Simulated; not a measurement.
Chalcopyrite AgInS2

Computed with r²SCAN (PAW).

Run with plane-wave cutoff 560 eV, 8×8×8 k mesh, Fermi–Dirac smearing 0.01 eV, no spin polarisation, scalar-relativistic PAW data made under PBE.

Cell: relaxed at this level.

```json
{
 "band_gap": "0.82 eV (on the SCF k mesh)",
 "lattice_constant_a": "5.896 Å",
 "c axis length": "11.338 Å",
 "bulk_modulus": "59.0 GPa"
}
```

Measured, for comparison: band gap 1.87 eV (temperature not stated, no zero-point or thermal correction, direct or pseudo-direct at Γ; as tabulated in Ghosh et al. (2024), arXiv:2401.16805).

Note: the relaxation could not lower the start's symmetry, so the cell can be a saddle point above a distorted one; the bulk modulus is −V dP/dV from two relaxed cells at ±2 % in volume.

Spin–orbit coupling is not included.

Computed values are for the static lattice.

The program is a quantum-chemistry and plane-wave code.
